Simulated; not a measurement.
System: 1T (CdI2-type) HfS₂. Method: r²SCAN (plane waves, PAW).

Numerical settings: plane-wave cutoff 500 eV, 12×12×6 k mesh (along the axes of the cell as run), gaussian smearing 0.02 eV, scalar-relativistic PAW data made under PBE.

Cell (relaxed at this level):

```cif
data_HfS2
_chemical_formula_sum 'Hf1 S2'
_space_group_name_H-M_alt 'P-3m1'
_space_group_IT_number 164
_space_group_name_Hall '-P 3 2"'
_cell_length_a 3.64737
_cell_length_b 3.64737
_cell_length_c 6.13013
_cell_angle_alpha 90.000
_cell_angle_beta 90.000
_cell_angle_gamma 120.000
loop_
_atom_site_label
_atom_site_type_symbol
_atom_site_symmetry_multiplicity
_atom_site_Wyckoff_symbol
_atom_site_fract_x
_atom_site_fract_y
_atom_site_fract_z
_atom_site_occupancy
Hf1 Hf 1 a 0.00000 0.00000 0.00000 1
S1 S 2 d 0.33333 0.66667 0.23372 1
```

Task: Give the computed band gap.

Result: 
- band gap = 1.55 eV (on the SCF k mesh)

Measured, for comparison: band gap 1.8 eV (temperature not stated, no zero-point or thermal correction, fundamental, indirect, our sources range from 1.80 to 1.96; as tabulated in Rybak et al. (2022), arXiv:2210.12074).

Note: the cell comes from a level without a dispersion term, which matters for the spacing of layers, chains or molecules; the cell has widely spaced layers and the level no dispersion term, so their spacing and the moduli can rest on weak binding.

Spin–orbit coupling is not included.

Computed values are for the static lattice.

Computing time: about 2.2 core-minutes (a rough figure).

The program is a first-principles code.
